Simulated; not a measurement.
### Question
AlCo (CsCl type, Pm-3m) is relaxed with the unnamed program at the PBE level (PAW). What lattice parameters of the conventional cell result?

### Answer
a = 2.852 Å.

Measured, for comparison: a (Å) 2.861 [room temperature; as given in arXiv:1910.09660] against 2.852. The calculation is for a static lattice.

The PBE relaxation kept the symmetry of its start. The workflow began spin-polarised and lost its moments.

Potentials: the later of the program's two PAW sets.
